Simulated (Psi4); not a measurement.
**NH3 (ammonia): wB97X/def2-TZVPPD**

Aim: the vertical singlet–triplet gap of NH3 (ammonia) at wB97X/def2-TZVPPD, from 2 runs. 

Program for the calculation: Psi4 1.11.

**What was measured.**

From NIST CCCBDB, for the gas: dipole moment 1.47 D.

How close the calculation comes is told below.

### Step 1. The molecule

NH3 has 4 atoms, charge 0, and is taken as a singlet. As SMILES, `N`. Geometry: relaxed at PBE0-D4/def2-TZVP.

Bond lengths: N1–H2 1.013 Å, N1–H3 1.013 Å, N1–H4 1.013 Å. Angles: H2–N1–H3 107.1°, H2–N1–H4 107.1°, H3–N1–H4 107.1°.

### Step 2. A single-point energy at wB97X/def2-TZVPPD

Contents of input.dat:

```
memory 2200 mb

molecule {
  N     -0.069910     0.249470     0.110930
  H      0.490470    -0.301820     0.749180
  H     -0.887480    -0.301940    -0.118910
  H      0.466920     0.354280    -0.741200
  symmetry c1
}

set basis def2-TZVPPD
set puream true
set e_convergence 1e-09
set d_convergence 1e-08
set scf_type pk
set dft_radial_points 99
set dft_spherical_points 590

energy("wb97x")
```

Command:

```console
$ psi4 input.dat output.dat -n 1
```

output.dat:

```text
[...]
  Running in c1 symmetry.
[...]
  Nuclear repulsion =   11.949539011427511
[...]
  Multiplicity = 1
[...]
  Nalpha       = 5
  Nbeta        = 5
[...]
    Number of basis functions: 88
[...]
   @RKS iter   1:   -56.40607927321891   -3.30228e-01   7.21417e-03 DIIS/ADIIS
[...]
   @RKS iter  10:   -56.56878132944438   -5.55644e-12   2.47182e-09 DIIS
[...]
    Orbital Energies [Eh]
    ---------------------
    Doubly Occupied:
       1A    -14.370569     2A     -0.979723     3A     -0.571994
       4A     -0.571991     5A     -0.377419
[...]
  @RKS Final Energy:   -56.56878132944438
   => Energetics <=
    Nuclear Repulsion Energy =             11.9495390114275111
    One-Electron Energy =                 -99.6835650839280589
    Two-Electron Energy =                  36.6543248994685911
    DFT Exchange-Correlation Energy =      -5.4890801564124363
    Empirical Dispersion Energy =           0.0000000000000000
    VV10 Nonlocal Energy =                  0.0000000000000000
    Total Energy =                        -56.5687813294443842
[...]
 Multipole Moments:
 ------------------------------------------------------------------------------------
     Multipole            Electronic (a.u.)      Nuclear  (a.u.)        Total (a.u.)
 ------------------------------------------------------------------------------------
 L = 1.  Multiply by 2.5417464519 to convert [e a0] to [Debye]
 Dipole X            :         -0.0639054            0.2156503            0.1517449
 Dipole Y            :          0.2280329           -0.7695439           -0.5415109
 Dipole Z            :          0.1013985           -0.3421840           -0.2407855
 Magnitude           :                                                    0.6117502
[...]
```

It took 23 s on 1 thread of Intel Xeon at 2.50GHz (Skylake/Cascade Lake), shared host; peak memory 0.96 GiB.

### Step 3. The triplet at the same level

Contents of h3n.xyz:

```xyz
4
H3N
N     -0.069910     0.249470     0.110930
H      0.490470    -0.301820     0.749180
H     -0.887480    -0.301940    -0.118910
H      0.466920     0.354280    -0.741200
```

Contents of h3n.py:

```python
import psi4

psi4.set_memory(2200000000)
psi4.set_num_threads(1)
psi4.core.set_output_file('h3n.out', False)

with open('h3n.xyz') as f:
    atoms = ''.join(f.readlines()[2:])
molecule = psi4.geometry('0 3\n' + atoms + 'symmetry c1\nno_reorient\nno_com')

psi4.set_options({
    'reference': 'uks',
    'puream': True,
    'e_convergence': 1e-09,
    'd_convergence': 1e-08,
    'scf_type': 'pk',
    'dft_radial_points': 99,
    'dft_spherical_points': 590,
    'maxiter': 100,
})

result, w = psi4.energy("wb97x/def2-TZVPPD", return_wfn=True)
print(f'total energy {result:.8f} hartree = {result * 27.211386:.5f} eV')
```

Command:

```console
$ python h3n.py
```

h3n.out:

```text
[...]
  Running in c1 symmetry.
[...]
  Nuclear repulsion =   11.949539011427511
[...]
  Multiplicity = 3
[...]
  Nalpha       = 6
  Nbeta        = 4
[...]
    Number of basis functions: 88
[...]
   @UKS iter   1:   -56.28081739353502   -2.04966e-01   3.43620e-03 DIIS/ADIIS
[...]
   @UKS iter  11:   -56.32218954231880   -6.29257e-11   8.18688e-09 DIIS
[...]
   @S^2 Observed:                2.003071237E+00
[...]
    Orbital Energies [Eh]
    ---------------------
    Alpha Occupied:
       1A    -14.571329     2A     -1.156942     3A     -0.723601
       4A     -0.723597     5A     -0.616119     6A     -0.151451
    Alpha Virtual:
       7A      0.089706     8A      0.089707     9A      0.130026
      10A      0.170082    11A      0.170083    12A      0.197981
      13A      0.213335    14A      0.213336    15A      0.269334
      16A      0.315786    17A      0.315787    18A      0.344716
      19A      0.401181    20A      0.401182    21A      0.435840
      22A      0.473588    23A      0.473589    24A      0.578004
      25A      0.599091    26A      0.651142    27A      0.651145
[...]
  @UKS Final Energy:   -56.32218954231880
   => Energetics <=
    Nuclear Repulsion Energy =             11.9495390114275111
    One-Electron Energy =                 -98.0104018142199322
    Two-Electron Energy =                  35.1248299668489778
    DFT Exchange-Correlation Energy =      -5.3861567063753517
    Empirical Dispersion Energy =           0.0000000000000000
    VV10 Nonlocal Energy =                  0.0000000000000000
    Total Energy =                        -56.3221895423188030
[...]
 Multipole Moments:
 ------------------------------------------------------------------------------------
     Multipole            Electronic (a.u.)      Nuclear  (a.u.)        Total (a.u.)
 ------------------------------------------------------------------------------------
 L = 1.  Multiply by 2.5417464519 to convert [e a0] to [Debye]
 Dipole X            :          0.7210126           -0.7926645           -0.0716519
 Dipole Y            :         -2.5729115            2.8285610            0.2556494
 Dipole Z            :         -1.1440895            1.2577639            0.1136744
 Magnitude           :                                                    0.2888122
[...]
```

On the terminal:

```text
total energy -56.32218954 hartree = -1532.60484 eV
```

It took 35 s on 1 thread of Intel Xeon at 2.50GHz (Skylake/Cascade Lake), shared host; peak memory 0.96 GiB.

### Step 4. Summary of results

Level: wB97X/def2-TZVPPD.

| quantity | value |
| --- | --- |
| singlet: total energy | -56.56878 Eh |
| singlet: dipole moment | 1.55 D |
| singlet: HOMO energy | -10.27 eV |
| singlet: LUMO energy | 2.17 eV |
| singlet: HOMO–LUMO gap | 12.44 eV |
| triplet: total energy | -56.32219 Eh |
| triplet: dipole moment | 0.73 D |
| triplet: HOMO energy (highest over α and β) | -4.12 eV |
| triplet: ⟨S²⟩ | 2.003 |
| vertical energy of the triplet above the singlet | 6.710 eV |

**Reading.** At this shape the triplet lies 6.71 eV (155 kcal/mol) above the singlet. At wB97X/def2-TZVPPD: The measured dipole moment is 1.47 D (NIST CCCBDB); the computed value is 0.08 D (6 %) too high.
